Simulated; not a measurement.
BaZrO3 (cubic perovskite): measured values beside static-lattice DFT from the program (plane waves, PAW), each functional on its own relaxed cell.

Basis and source of the measured values:
- a, V: temperature not stated; as given in arXiv:1010.1170
- B₀: temperature not stated; as given in M. Sepliarsky, R. Machado, S. Tinte et al., Physical review. B. (2023), arXiv:2212.03924
- gap: optical gap; temperature not stated; as given in Woong-Jhae Lee, Hyung Joon Kim, Jeonghun Kang et al., Annual Review of Materials Research (2017), arXiv:1707.09778
- ε0: 0 K or low temperature; 0 K; as given in arXiv:cond-mat/0603674
- ΔH_f: room temperature; 298 K; as given in arXiv:1811.08952

```tsv
quantity	measured	HSE06	LDA	PBE	r²SCAN
a (Å)	4.191	4.192	4.147	4.227	4.205
V (Å³/atom)	14.72	14.73	14.27	15.11	14.87
B₀ (GPa)	189	165	175	149	163
gap (eV)	5.30	4.72	3.20	3.18	3.73
ε0	47.0	–	71.0	80.4	54.1
ΔH_f (eV/atom)	-3.69	–	-3.48	-3.27	-3.57
gap with spin–orbit coupling (eV)	5.30	4.68	–	3.15	3.70
```

Where the basis is not the static lattice, differences also hold thermal and zero-point effects, which the calculations leave out.

Unstable at this level: BaZrO3, cubic perovskite with LDA; BaZrO3, cubic perovskite with PBE. All cells were relaxed under the symmetry of their starts (and spin orders); stability against distortions was not tested throughout. Rows with no word on spin ran without spin polarisation. Spin–orbit coupling is left out wherever it is not named.

Potentials: the later of the program's two PAW sets.

The program is a plane-wave DFT code.

Formation energies count from the lowest solids of the elements computed at the same level, not from gases.
